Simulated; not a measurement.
Question: WSe2 in space group P6_3/mmc (No. 194; W on 2c, Se on 4f) is relaxed with DFT-LDA with PAW potentials. What lattice parameters of the conventional cell result?

Answer: a = 3.250 Å, c = 12.819 Å.

Question: Give the free coordinates with the occupied sites.

Answer: In one choice of origin and axes:

```tsv
atom	site	symmetry	x	y	z
W	2c	-6m2	0.3333	0.6667	0.2500
Se	4f	3m.	0.6667	0.3333	0.1200
```

Question: Is it a metal or does it have a gap at this level?

Answer: A gap of 0.86 eV, indirect.

Measured, for comparison: gap (eV) 1.20 [bulk 2H; room temperature; as given in Carlos M. O. Bastos, Rafael Besse, Juarez L. F. Da Silva et al., Physical Review Materials (2019), arXiv:1903.08112] against 0.86 (no spin–orbit coupling); a (Å) 3.282 [room temperature; 300 K; as given in arXiv:1605.07067] against 3.250; c (Å) 12.960 [room temperature; 300 K; as given in arXiv:1605.07067] against 12.819. The calculation is for a static lattice.

The LDA relaxation kept the symmetry of its start. No spin polarisation was allowed. A crystal of weakly bound layers computed without a dispersion correction: the cell and the soft elastic constants depend strongly on that. Scalar-relativistic: spin–orbit coupling is off unless named, which matters more the heavier the elements.

Potentials: the earlier of the program's two PAW sets. The files were generated under PBE; for other functionals the program regenerates the frozen cores, and for LDA and PBEsol the local potential too.
